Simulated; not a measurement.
# Computed properties of TiRh

TiRh:
```yaml
crystal:
  lattice:
    - [2.96556, 0.00000, 0.00000]
    - [0.00000, 2.96556, 0.00000]
    - [0.00000, 0.00000, 3.40737]
  atoms:
    - { symbol: Ti, position: [0.50000, 0.50000, 0.50000] }
    - { symbol: Rh, position: [0.00000, 0.00000, 0.00000] }
```

Space group P4/mmm (No. 123), L1₀ or tetragonal B2; conventional cell a = 2.966 Å, b = 2.966 Å, c = 3.407 Å, α = 90.00°, β = 90.00°, γ = 90.00°.

Method: the unnamed program at the PBE level (PAW). Structure relaxed to zero pressure with the same functional. Other levels are named where they apply.

### Cell and energy

- Volume per atom: 14.98 Å³
- Density: 8.35 g/cm³
- Formation energy from the elements (no fitted shifts): -0.74 eV/atom

### Electronic structure

Electronic character: metallic (no gap)
Density of states at the Fermi level: 1.4 states/eV per atom (mean over ±0.08 eV)
Gap with spin–orbit coupling: none (metallic)

### Mechanics

Bulk modulus (Birch–Murnaghan fit): 189 GPa
Pressure derivative B′: 4.4
Elastic constants (relaxed ions, GPa): C11 = 267, C12 = 132, C13 = 165, C33 = 253, C44 = 55.1, C66 = 47.3
Mechanical stability: stable (all eigenvalues of C positive)
Hill bulk and shear moduli: 190 and 52.5 GPa
Young's modulus: 144 GPa
Poisson's ratio: 0.37
Debye temperature from the elastic constants: 341 K

### Phonons

- Highest zone-centre frequency: 188 cm⁻¹
- Zone-centre stability: no imaginary mode at Γ

### Charges

Bader charges: Ti +1.32, Rh -1.32 e

Measured values beside these (the calculation is for a static lattice, so differences also hold thermal and zero-point effects unless the basis says static lattice):

| quantity | measured | PBE | basis and source |
|---|---|---|---|
| ΔH_f (eV/atom) | -0.77 | -0.74 | room temperature; 298 K; as given in Amanda Wang, Ryan Kingsbury, Matthew McDermott et al., Scientific Reports (2021), doi:10.1038/s41598-021-94550-5 |

The workflow started from a Materials Project entry (that database holds measured and hypothetical structures alike); the Crystallography Open Database files this formula in space group No. 123, but the cells were not matched. Its standing as an ambient phase is unchecked. The PBE relaxation kept the symmetry of its start. No spin polarisation was allowed. As this level gives no gap, shear constants depend on the k-mesh and smearing (Fermi–Dirac, 0.1 eV here). As this level gives no gap, phonon frequencies hold no LO–TO term and depend on the k-mesh and smearing (Fermi–Dirac, 0.1 eV here). Axis ratios of metals converge slowly with the k-mesh, so a and c are less sure than the volume. The references are the lowest solids computed at this level, not always the standard phases. Scalar-relativistic: spin–orbit coupling is off unless named, which matters more the heavier the elements.

Potentials: the later of the program's two PAW sets.
